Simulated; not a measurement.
According to DFT-PBEsol with PAW potentials, Pb in the fcc (Cu type) structure (Fm-3m) relaxes to a = 4.935 Å. Pb has 12 nearest neighbours from 3.49 Å (cuboctahedral).

Electronic character: metallic (no gap).

Measured, for comparison: a (Å) 4.902 [static lattice; 0 K; as given in Gábor I. Csonka, John P. Perdew, Adrienn Ruzsinszky et al., Physical Review B (2009), arXiv:0903.4037] against 4.935. The calculation is for a static lattice.

The PBEsol relaxation kept the symmetry of its start. Scalar-relativistic: spin–orbit coupling is off unless named, which matters more the heavier the elements.

Potentials: the later of the program's two PAW sets.
